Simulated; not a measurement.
# SiP2H (doublet): wB97M-V, B2PLYP, RPA-PBE over vertical spin and charge gaps and displaced geometries, cc-pVDZ

How well do these functionals follow the top wave-function level for SiP2H (doublet) over vertical spin and charge gaps and displaced geometries?

Method: cc-pVDZ, all electrons in the functionals, frozen cores in the correlation of double hybrids and RPA; program: unnamed code, Gaussian basis.

The runs, in order: wB97M-V, B2PLYP, RPA-PBE, at charge 0, doublet; charge 0, quartet; charge 1, singlet; charge 1, triplet; displaced geometry v1; displaced geometry v2.

17 further runs of the same task are left out: 3 that didn't finish, 14 set aside as unsound or not needed. Runs told in other sessions of the task aren't counted.

## Step 1: What is computed

The geometry is a PBE0/def2-TZVP stationary point (not a proven minimum).

4 atoms, charge 0, spin multiplicity 2.

Atoms are counted from 1 here; the program's logs count them from 0.

Bond lengths: P1–P2 1.915 Å, P2–Si3 2.173 Å, Si3–H4 1.525 Å. Angles: P1–P2–Si3 165.2°, P2–Si3–H4 85.8°.

No dispersion term is added; wB97M-V holds VV10 nonlocal correlation.

The geometry shown and the zero of energy belong to the point charge 0, doublet. The yardstick, UCCSD(T), and other wave-function levels (R restricted, U unrestricted, valence and pair active spaces) come from earlier runs.

## Step 2: wB97M-V, charge 0, doublet

in.yaml reads:

```yaml
crystal:
  periodic: [false, false, false]
  atoms:
    - {symbol: P, position_ang: [0.000000, -0.059059, 1.943693]}
    - {symbol: P, position_ang: [0.000000, 0.156690, 0.040834]}
    - {symbol: Si, position_ang: [0.000000, -0.156639, -2.108997]}
    - {symbol: H, position_ang: [0.000000, 1.364462, -2.218417]}
basis:
  gaussian: {orbitals: cc-pVDZ}
magnetization: {spin_polarized: true, initial_magnetization: 1}
hamiltonian: {xc: {name: wB97M-V}}
output: {orbitals: {seedname: orbitals}}
```

On the command line:

```bash
$ dft run in.yaml --threads 1 --pin off --events-out ev --progress --plain --max-ram 2393MiB
```

The log of the run, shortened:

```text
Functional definition: wB97M-V
  name "wB97M-V"
  cite "Mardirossian & Head-Gordon, J. Chem. Phys. 144, 214110 (2016) doi:10.1063/1.4952647"
  cite "Becke, J. Chem. Phys. 107, 8554 (1997) doi:10.1063/1.475007"
  cite "Vydrov & Van Voorhis, J. Chem. Phys. 133, 244103 (2010) doi:10.1063/1.3521275"
  # Of w^i u^j: cxij and so on, Table III.
[...]
  gx(w, u) = 1 - cx + cx01*u + cx10*w
  gss(w, u) = css00 + css04*u^4 + css10*w + css20*w^2 + css43*w^4*u^3
  gos(w, u) = cos00 + cos10*w + (cos20 + cos21*u)*w^2 + (cos60 + cos61*u)*w^6
[...]
      + integral(e_c_pw_mod_opposite_spin*gos(b97_w_opposite, b97_u_opposite)) + vv10(b, c)
614 factors; integrals over basis functions are off by at most 1.3e-3 eV
186 factors; integrals over basis functions are off by at most 1.0e-5 eV
[...]
mean field -26467.27692723 eV, -972.6544869110 hartree, gradient 7.3e-5 eV, S^2 0.783827; 2 other end points of the search recorded, 0 dependent functions left out
reference -26467.27696133 eV, -972.6544881641 hartree; 23, 22 occupied and 36, 37 virtual orbitals, 614 factors
Total energy: -26467.27696133 eV, -972.6544881641 hartree
```

It took 17 s on 1 thread of Arm Neoverse V1, shared host; peak memory 0.26 GiB.

From the report: ⟨S²⟩ of the determinant 0.784 (pure doublet: 0.75).

## Step 3: wB97M-V, charge 0, quartet

Edit in.yaml of step 2 so:

```diff
@@ -9,4 +9,4 @@
   gaussian: {orbitals: cc-pVDZ}
-magnetization: {spin_polarized: true, initial_magnetization: 1}
+magnetization: {spin_polarized: true, initial_magnetization: 3}
 hamiltonian: {xc: {name: wB97M-V}}
-output: {orbitals: {seedname: orbitals}}
+output: {forces: true, orbitals: {seedname: orbitals}}
```

Launched as before.

The log of the run, shortened:

```text
Functional definition: wB97M-V
  name "wB97M-V"
  cite "Mardirossian & Head-Gordon, J. Chem. Phys. 144, 214110 (2016) doi:10.1063/1.4952647"
  cite "Becke, J. Chem. Phys. 107, 8554 (1997) doi:10.1063/1.475007"
  cite "Vydrov & Van Voorhis, J. Chem. Phys. 133, 244103 (2010) doi:10.1063/1.3521275"
  # Of w^i u^j: cxij and so on, Table III.
[...]
  gx(w, u) = 1 - cx + cx01*u + cx10*w
  gss(w, u) = css00 + css04*u^4 + css10*w + css20*w^2 + css43*w^4*u^3
  gos(w, u) = cos00 + cos10*w + (cos20 + cos21*u)*w^2 + (cos60 + cos61*u)*w^6
[...]
      + integral(e_c_pw_mod_opposite_spin*gos(b97_w_opposite, b97_u_opposite)) + vv10(b, c)
614 factors; integrals over basis functions are off by at most 1.3e-3 eV
186 factors; integrals over basis functions are off by at most 1.0e-5 eV
[...]
mean field -26464.78687721 eV, -972.5629792605 hartree, gradient 1.1e-5 eV, S^2 3.782682; 4 other end points of the search recorded, 0 dependent functions left out
[...]
reference -26464.78691101 eV, -972.5629805026 hartree; 24, 21 occupied and 35, 38 virtual orbitals, 614 factors
Total energy: -26464.78691101 eV, -972.5629805026 hartree
Atom 0 at     0.000000    -0.059059     1.943693 Å, force    -0.000000    -1.122630     4.686230 eV/Å
Atom 1 at     0.000000     0.156690     0.040834 Å, force     0.000000     1.359851    -4.851708 eV/Å
Atom 2 at     0.000000    -0.156639    -2.108997 Å, force     0.000000    -0.303870     0.540613 eV/Å
Atom 3 at     0.000000     1.364462    -2.218417 Å, force    -0.000000     0.066650    -0.375135 eV/Å
Dipole moment:    -0.000000    -0.036676    -0.170626 e Å
```

Run time: 30 s. Hardware: 1 thread of Arm Neoverse V1, shared host; peak memory 0.26 GiB.

From the report: ⟨S²⟩ of the determinant 3.783 (pure quartet: 3.75).

From charge 0, doublet: +240.3 kJ/mol.

## Step 4: wB97M-V, charge 1, singlet

Edit in.yaml of step 3 so:

```diff
@@ -9,4 +9,5 @@
   gaussian: {orbitals: cc-pVDZ}
-magnetization: {spin_polarized: true, initial_magnetization: 3}
+total_charge: 1
+magnetization: {spin_polarized: true, initial_magnetization: 0}
 hamiltonian: {xc: {name: wB97M-V}}
-output: {forces: true, orbitals: {seedname: orbitals}}
+output: {orbitals: {seedname: orbitals}}
```

Launched as before.

The log of the run, shortened:

```text
Functional definition: wB97M-V
  name "wB97M-V"
  cite "Mardirossian & Head-Gordon, J. Chem. Phys. 144, 214110 (2016) doi:10.1063/1.4952647"
  cite "Becke, J. Chem. Phys. 107, 8554 (1997) doi:10.1063/1.475007"
  cite "Vydrov & Van Voorhis, J. Chem. Phys. 133, 244103 (2010) doi:10.1063/1.3521275"
  # Of w^i u^j: cxij and so on, Table III.
[...]
  gx(w, u) = 1 - cx + cx01*u + cx10*w
  gss(w, u) = css00 + css04*u^4 + css10*w + css20*w^2 + css43*w^4*u^3
  gos(w, u) = cos00 + cos10*w + (cos20 + cos21*u)*w^2 + (cos60 + cos61*u)*w^6
[...]
      + integral(e_c_pw_mod_opposite_spin*gos(b97_w_opposite, b97_u_opposite)) + vv10(b, c)
614 factors; integrals over basis functions are off by at most 1.3e-3 eV
186 factors; integrals over basis functions are off by at most 1.0e-5 eV
[...]
mean field -26459.62170832 eV, -972.3731628050 hartree, gradient 3.4e-5 eV, S^2 0.000000; 2 other end points of the search recorded, 0 dependent functions left out
reference -26459.62174387 eV, -972.3731641114 hartree; 22, 22 occupied and 37, 37 virtual orbitals, 614 factors
Total energy: -26459.62174387 eV, -972.3731641114 hartree
```

Wall time 15 s (1 thread of Arm Neoverse V1, shared host); peak memory 0.26 GiB.

From the report: ⟨S²⟩ of the determinant 0.000 (pure singlet: 0.00).

From charge 0, doublet: +738.6 kJ/mol.

## Step 5: wB97M-V, charge 1, triplet

Edit in.yaml of step 4 so:

```diff
@@ -10,3 +10,3 @@
 total_charge: 1
-magnetization: {spin_polarized: true, initial_magnetization: 0}
+magnetization: {spin_polarized: true, initial_magnetization: 2}
 hamiltonian: {xc: {name: wB97M-V}}
```

Launched as before.

The log of the run, shortened:

```text
Functional definition: wB97M-V
  name "wB97M-V"
  cite "Mardirossian & Head-Gordon, J. Chem. Phys. 144, 214110 (2016) doi:10.1063/1.4952647"
  cite "Becke, J. Chem. Phys. 107, 8554 (1997) doi:10.1063/1.475007"
  cite "Vydrov & Van Voorhis, J. Chem. Phys. 133, 244103 (2010) doi:10.1063/1.3521275"
  # Of w^i u^j: cxij and so on, Table III.
[...]
  gx(w, u) = 1 - cx + cx01*u + cx10*w
  gss(w, u) = css00 + css04*u^4 + css10*w + css20*w^2 + css43*w^4*u^3
  gos(w, u) = cos00 + cos10*w + (cos20 + cos21*u)*w^2 + (cos60 + cos61*u)*w^6
[...]
      + integral(e_c_pw_mod_opposite_spin*gos(b97_w_opposite, b97_u_opposite)) + vv10(b, c)
614 factors; integrals over basis functions are off by at most 1.3e-3 eV
186 factors; integrals over basis functions are off by at most 1.0e-5 eV
[...]
mean field -26458.26657439 eV, -972.3233625515 hartree, gradient 3.4e-5 eV, S^2 2.114237; 3 other end points of the search recorded, 0 dependent functions left out
reference -26458.26660926 eV, -972.3233638331 hartree; 23, 21 occupied and 36, 38 virtual orbitals, 614 factors
Total energy: -26458.26660926 eV, -972.3233638331 hartree
```

Wall time 21 s (1 thread of Arm Neoverse V1, shared host); peak memory 0.25 GiB.

From the report: ⟨S²⟩ of the determinant 2.114 (pure triplet: 2.00).

From charge 0, doublet: +869.4 kJ/mol.

## Step 6: wB97M-V, displaced geometry v1

in.yaml reads:

```yaml
crystal:
  periodic: [false, false, false]
  atoms:
    - {symbol: P, position_ang: [-0.013640, -0.066666, 1.964339]}
    - {symbol: P, position_ang: [-0.014473, 0.132940, 0.050327]}
    - {symbol: Si, position_ang: [0.033491, -0.121079, -2.142117]}
    - {symbol: H, position_ang: [-0.069286, 1.337208, -2.221735]}
basis:
  gaussian: {orbitals: cc-pVDZ}
magnetization: {spin_polarized: true, initial_magnetization: 1}
hamiltonian: {xc: {name: wB97M-V}}
output: {orbitals: {seedname: orbitals}}
```

Launched as before.

The log of the run, shortened:

```text
Functional definition: wB97M-V
  name "wB97M-V"
  cite "Mardirossian & Head-Gordon, J. Chem. Phys. 144, 214110 (2016) doi:10.1063/1.4952647"
  cite "Becke, J. Chem. Phys. 107, 8554 (1997) doi:10.1063/1.475007"
  cite "Vydrov & Van Voorhis, J. Chem. Phys. 133, 244103 (2010) doi:10.1063/1.3521275"
  # Of w^i u^j: cxij and so on, Table III.
[...]
  gx(w, u) = 1 - cx + cx01*u + cx10*w
  gss(w, u) = css00 + css04*u^4 + css10*w + css20*w^2 + css43*w^4*u^3
  gos(w, u) = cos00 + cos10*w + (cos20 + cos21*u)*w^2 + (cos60 + cos61*u)*w^6
[...]
      + integral(e_c_pw_mod_opposite_spin*gos(b97_w_opposite, b97_u_opposite)) + vv10(b, c)
613 factors; integrals over basis functions are off by at most 1.4e-3 eV
186 factors; integrals over basis functions are off by at most 9.3e-6 eV
[...]
mean field -26467.24841590 eV, -972.6534391389 hartree, gradient 7.2e-5 eV, S^2 0.785132; 2 other end points of the search recorded, 0 dependent functions left out
reference -26467.24845005 eV, -972.6534403940 hartree; 23, 22 occupied and 36, 37 virtual orbitals, 613 factors
Total energy: -26467.24845005 eV, -972.6534403940 hartree
```

Run time: 16 s. Hardware: 1 thread of Arm Neoverse V1, shared host; peak memory 0.25 GiB.

From the report: ⟨S²⟩ of the determinant 0.785 (pure doublet: 0.75).

From charge 0, doublet: +2.8 kJ/mol.

## Step 7: wB97M-V, displaced geometry v2

in.yaml reads:

```yaml
crystal:
  periodic: [false, false, false]
  atoms:
    - {symbol: P, position_ang: [0.083376, -0.053611, 1.938456]}
    - {symbol: P, position_ang: [-0.081498, 0.170512, 0.047191]}
    - {symbol: Si, position_ang: [-0.004878, -0.175241, -2.110820]}
    - {symbol: H, position_ang: [0.078231, 1.290591, -2.202026]}
basis:
  gaussian: {orbitals: cc-pVDZ}
magnetization: {spin_polarized: true, initial_magnetization: 1}
hamiltonian: {xc: {name: wB97M-V}}
output: {orbitals: {seedname: orbitals}}
```

Same command.

The log of the run, shortened:

```text
Functional definition: wB97M-V
  name "wB97M-V"
  cite "Mardirossian & Head-Gordon, J. Chem. Phys. 144, 214110 (2016) doi:10.1063/1.4952647"
  cite "Becke, J. Chem. Phys. 107, 8554 (1997) doi:10.1063/1.475007"
  cite "Vydrov & Van Voorhis, J. Chem. Phys. 133, 244103 (2010) doi:10.1063/1.3521275"
  # Of w^i u^j: cxij and so on, Table III.
[...]
  gx(w, u) = 1 - cx + cx01*u + cx10*w
  gss(w, u) = css00 + css04*u^4 + css10*w + css20*w^2 + css43*w^4*u^3
  gos(w, u) = cos00 + cos10*w + (cos20 + cos21*u)*w^2 + (cos60 + cos61*u)*w^6
[...]
      + integral(e_c_pw_mod_opposite_spin*gos(b97_w_opposite, b97_u_opposite)) + vv10(b, c)
613 factors; integrals over basis functions are off by at most 1.4e-3 eV
186 factors; integrals over basis functions are off by at most 9.1e-6 eV
[...]
mean field -26467.24311973 eV, -972.6532445082 hartree, gradient 6.3e-5 eV, S^2 0.783823; 4 other end points of the search recorded, 0 dependent functions left out
reference -26467.24315386 eV, -972.6532457627 hartree; 23, 22 occupied and 36, 37 virtual orbitals, 613 factors
Total energy: -26467.24315386 eV, -972.6532457627 hartree
```

Wall time 19 s (1 thread of Arm Neoverse V1, shared host); peak memory 0.26 GiB.

From the report: ⟨S²⟩ of the determinant 0.784 (pure doublet: 0.75).

From charge 0, doublet: +3.3 kJ/mol.

## Step 8: B2PLYP, charge 0, doublet

in.yaml reads:

```yaml
crystal:
  periodic: [false, false, false]
  atoms:
    - {symbol: P, position_ang: [0.000000, -0.059059, 1.943693]}
    - {symbol: P, position_ang: [0.000000, 0.156690, 0.040834]}
    - {symbol: Si, position_ang: [0.000000, -0.156639, -2.108997]}
    - {symbol: H, position_ang: [0.000000, 1.364462, -2.218417]}
basis:
  gaussian: {orbitals: cc-pVDZ}
magnetization: {spin_polarized: true, initial_magnetization: 1}
hamiltonian: {xc: {name: B2PLYP}}
correlation: {electrons: outside_noble_gas}
```

The command is unchanged.

The log of the run, shortened:

```text
Functional definition: B2PLYP
  name "B2PLYP"
  cite "Grimme, J. Chem. Phys. 124, 034108 (2006) doi:10.1063/1.2148954"
  cite "Becke, Phys. Rev. A 38, 3098 (1988) doi:10.1103/PhysRevA.38.3098"
  cite "Lee, Yang & Parr, Phys. Rev. B 37, 785 (1988) doi:10.1103/PhysRevB.37.785"
[...]
614 factors; integrals over basis functions are off by at most 1.3e-3 eV
[...]
mean field -26455.45550371 eV, -972.2200576095 hartree, gradient 9.9e-6 eV, S^2 0.851158; 4 other end points of the search recorded, 0 dependent functions left out
15 core orbitals not correlated: weight in the atoms' cores, before any rotation towards them, 1.000 or more for the frozen orbitals, at most 0.000 for the correlated occupied ones
reference -26455.45565277 eV, -972.2200630876 hartree; 8, 7 occupied and 36, 37 virtual orbitals, 614 factors
second order -10.94894692 eV of doubles, -0.00000000 eV of singles
Total energy: -26458.41186844 eV, -972.3287020096 hartree
```

It took 4.8 s on 1 thread of Arm Neoverse V1, shared host.

From the report: ⟨S²⟩ of the determinant 0.851 (pure doublet: 0.75).

## Step 9: B2PLYP, charge 0, quartet

Edit in.yaml of step 8 so:

```diff
@@ -9,3 +9,3 @@
   gaussian: {orbitals: cc-pVDZ}
-magnetization: {spin_polarized: true, initial_magnetization: 1}
+magnetization: {spin_polarized: true, initial_magnetization: 3}
 hamiltonian: {xc: {name: B2PLYP}}
```

Same command.

The log of the run, shortened:

```text
Functional definition: B2PLYP
  name "B2PLYP"
  cite "Grimme, J. Chem. Phys. 124, 034108 (2006) doi:10.1063/1.2148954"
  cite "Becke, Phys. Rev. A 38, 3098 (1988) doi:10.1103/PhysRevA.38.3098"
  cite "Lee, Yang & Parr, Phys. Rev. B 37, 785 (1988) doi:10.1103/PhysRevB.37.785"
[...]
614 factors; integrals over basis functions are off by at most 1.3e-3 eV
[...]
mean field -26453.32804197 eV, -972.1418748327 hartree, gradient 6.4e-6 eV, S^2 3.817837; 4 other end points of the search recorded, 0 dependent functions left out
15 core orbitals not correlated: weight in the atoms' cores, before any rotation towards them, 1.000 or more for the frozen orbitals, at most 0.000 for the correlated occupied ones
reference -26453.32819196 eV, -972.1418803447 hartree; 9, 6 occupied and 35, 38 virtual orbitals, 614 factors
second order -10.01782292 eV of doubles, -0.00000000 eV of singles
Total energy: -26456.03300415 eV, -972.2412803592 hartree
```

Wall time 6 s (1 thread of Arm Neoverse V1, shared host).

From the report: ⟨S²⟩ of the determinant 3.818 (pure quartet: 3.75).

From charge 0, doublet: +229.5 kJ/mol.

## Step 10: B2PLYP, charge 1, singlet

Edit in.yaml of step 9 so:

```diff
@@ -9,3 +9,4 @@
   gaussian: {orbitals: cc-pVDZ}
-magnetization: {spin_polarized: true, initial_magnetization: 3}
+total_charge: 1
+magnetization: {spin_polarized: true, initial_magnetization: 0}
 hamiltonian: {xc: {name: B2PLYP}}
```

The command is unchanged.

The log of the run, shortened:

```text
Functional definition: B2PLYP
  name "B2PLYP"
  cite "Grimme, J. Chem. Phys. 124, 034108 (2006) doi:10.1063/1.2148954"
  cite "Becke, Phys. Rev. A 38, 3098 (1988) doi:10.1103/PhysRevA.38.3098"
  cite "Lee, Yang & Parr, Phys. Rev. B 37, 785 (1988) doi:10.1103/PhysRevB.37.785"
[...]
614 factors; integrals over basis functions are off by at most 1.3e-3 eV
[...]
mean field -26447.82164753 eV, -971.9395185694 hartree, gradient 8.3e-6 eV, S^2 0.000000; 6 other end points of the search recorded, 0 dependent functions left out
15 core orbitals not correlated: weight in the atoms' cores, before any rotation towards them, 1.000 or more for the frozen orbitals, at most 0.000 for the correlated occupied ones
reference -26447.82178748 eV, -971.9395237124 hartree; 7, 7 occupied and 37, 37 virtual orbitals, 614 factors
second order -11.13537255 eV of doubles, -0.00000000 eV of singles
Total energy: -26450.82833807 eV, -972.0500124087 hartree
```

Run time: 8 s. Hardware: 1 thread of Arm Neoverse V1, shared host.

From the report: ⟨S²⟩ of the determinant 0.000 (pure singlet: 0.00).

From charge 0, doublet: +731.7 kJ/mol.

## Step 11: B2PLYP, charge 1, triplet

Edit in.yaml of step 10 so:

```diff
@@ -10,3 +10,3 @@
 total_charge: 1
-magnetization: {spin_polarized: true, initial_magnetization: 0}
+magnetization: {spin_polarized: true, initial_magnetization: 2}
 hamiltonian: {xc: {name: B2PLYP}}
```

Launched as before.

The log of the run, shortened:

```text
Functional definition: B2PLYP
  name "B2PLYP"
  cite "Grimme, J. Chem. Phys. 124, 034108 (2006) doi:10.1063/1.2148954"
  cite "Becke, Phys. Rev. A 38, 3098 (1988) doi:10.1103/PhysRevA.38.3098"
  cite "Lee, Yang & Parr, Phys. Rev. B 37, 785 (1988) doi:10.1103/PhysRevB.37.785"
[...]
614 factors; integrals over basis functions are off by at most 1.3e-3 eV
[...]
mean field -26446.87180211 eV, -971.9046123939 hartree, gradient 2.9e-6 eV, S^2 2.272353; 1 other end points of the search recorded, 0 dependent functions left out
15 core orbitals not correlated: weight in the atoms' cores, before any rotation towards them, 1.000 or more for the frozen orbitals, at most 0.000 for the correlated occupied ones
reference -26446.87193994 eV, -971.9046174591 hartree; 8, 6 occupied and 36, 38 virtual orbitals, 614 factors
second order -9.70038880 eV of doubles, -0.00000000 eV of singles
Total energy: -26449.49104492 eV, -972.0008677917 hartree
```

Wall time 5 s (1 thread of Arm Neoverse V1, shared host).

From the report: ⟨S²⟩ of the determinant 2.272 (pure triplet: 2.00).

From charge 0, doublet: +860.7 kJ/mol.

## Step 12: B2PLYP, displaced geometry v1

in.yaml reads:

```yaml
crystal:
  periodic: [false, false, false]
  atoms:
    - {symbol: P, position_ang: [-0.013640, -0.066666, 1.964339]}
    - {symbol: P, position_ang: [-0.014473, 0.132940, 0.050327]}
    - {symbol: Si, position_ang: [0.033491, -0.121079, -2.142117]}
    - {symbol: H, position_ang: [-0.069286, 1.337208, -2.221735]}
basis:
  gaussian: {orbitals: cc-pVDZ}
magnetization: {spin_polarized: true, initial_magnetization: 1}
hamiltonian: {xc: {name: B2PLYP}}
correlation: {electrons: outside_noble_gas}
```

Same command.

The log of the run, shortened:

```text
Functional definition: B2PLYP
  name "B2PLYP"
  cite "Grimme, J. Chem. Phys. 124, 034108 (2006) doi:10.1063/1.2148954"
  cite "Becke, Phys. Rev. A 38, 3098 (1988) doi:10.1103/PhysRevA.38.3098"
  cite "Lee, Yang & Parr, Phys. Rev. B 37, 785 (1988) doi:10.1103/PhysRevB.37.785"
[...]
613 factors; integrals over basis functions are off by at most 1.4e-3 eV
[...]
mean field -26455.43776906 eV, -972.2194058733 hartree, gradient 2.2e-6 eV, S^2 0.857533; 4 other end points of the search recorded, 0 dependent functions left out
15 core orbitals not correlated: weight in the atoms' cores, before any rotation towards them, 1.000 or more for the frozen orbitals, at most 0.000 for the correlated occupied ones
reference -26455.43791741 eV, -972.2194113250 hartree; 8, 7 occupied and 36, 37 virtual orbitals, 613 factors
second order -10.94912269 eV of doubles, -0.00000000 eV of singles
Total energy: -26458.39418054 eV, -972.3280519911 hartree
```

Run time: 5 s. Hardware: 1 thread of Arm Neoverse V1, shared host.

From the report: ⟨S²⟩ of the determinant 0.858 (pure doublet: 0.75).

From charge 0, doublet: +1.7 kJ/mol.

## Step 13: B2PLYP, displaced geometry v2

in.yaml reads:

```yaml
crystal:
  periodic: [false, false, false]
  atoms:
    - {symbol: P, position_ang: [0.083376, -0.053611, 1.938456]}
    - {symbol: P, position_ang: [-0.081498, 0.170512, 0.047191]}
    - {symbol: Si, position_ang: [-0.004878, -0.175241, -2.110820]}
    - {symbol: H, position_ang: [0.078231, 1.290591, -2.202026]}
basis:
  gaussian: {orbitals: cc-pVDZ}
magnetization: {spin_polarized: true, initial_magnetization: 1}
hamiltonian: {xc: {name: B2PLYP}}
correlation: {electrons: outside_noble_gas}
```

The command is unchanged.

The log of the run, shortened:

```text
Functional definition: B2PLYP
  name "B2PLYP"
  cite "Grimme, J. Chem. Phys. 124, 034108 (2006) doi:10.1063/1.2148954"
  cite "Becke, Phys. Rev. A 38, 3098 (1988) doi:10.1103/PhysRevA.38.3098"
  cite "Lee, Yang & Parr, Phys. Rev. B 37, 785 (1988) doi:10.1103/PhysRevB.37.785"
[...]
613 factors; integrals over basis functions are off by at most 1.4e-3 eV
[...]
mean field -26455.42433080 eV, -972.2189120261 hartree, gradient 8.5e-6 eV, S^2 0.851323; 4 other end points of the search recorded, 0 dependent functions left out
15 core orbitals not correlated: weight in the atoms' cores, before any rotation towards them, 1.000 or more for the frozen orbitals, at most 0.000 for the correlated occupied ones
reference -26455.42447862 eV, -972.2189174585 hartree; 8, 7 occupied and 36, 37 virtual orbitals, 613 factors
second order -10.93107771 eV of doubles, -0.00000000 eV of singles
Total energy: -26458.37586960 eV, -972.3273790766 hartree
```

Wall time 5 s (1 thread of Arm Neoverse V1, shared host).

From the report: ⟨S²⟩ of the determinant 0.851 (pure doublet: 0.75).

From charge 0, doublet: +3.5 kJ/mol.

(Part 1 of 2 ends here.)
